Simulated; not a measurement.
According to DFT-r²SCAN with PAW potentials, CoSi2 in the fluorite or antifluorite type structure (Fm-3m) relaxes to a = 5.315 Å. Co has 8 nearest neighbours from 2.30 Å (cubic). Against the elements it lies at -0.40 eV/atom, with no fitted shifts.

Electronic character: metallic (no gap).

Measured, for comparison: a (Å) 5.365 [room temperature; as given in Ganesh Hegde, R. Chris Bowen, Applied Physics Letters (2014), arXiv:1405.1317] against 5.315; ΔH_f (eV/atom) -0.36 [room temperature; 298 K; as given in Amanda Wang, Ryan Kingsbury, Matthew McDermott et al., Scientific Reports (2021), doi:10.1038/s41598-021-94550-5] against -0.40. The calculation is for a static lattice.

The r²SCAN relaxation kept the symmetry of its start. No spin polarisation was allowed. The references are the lowest solids computed at this level, not always the standard phases.

Potentials: the earlier of the program's two PAW sets. The files were generated under PBE; for other functionals the program regenerates the frozen cores, and for LDA and PBEsol the local potential too.
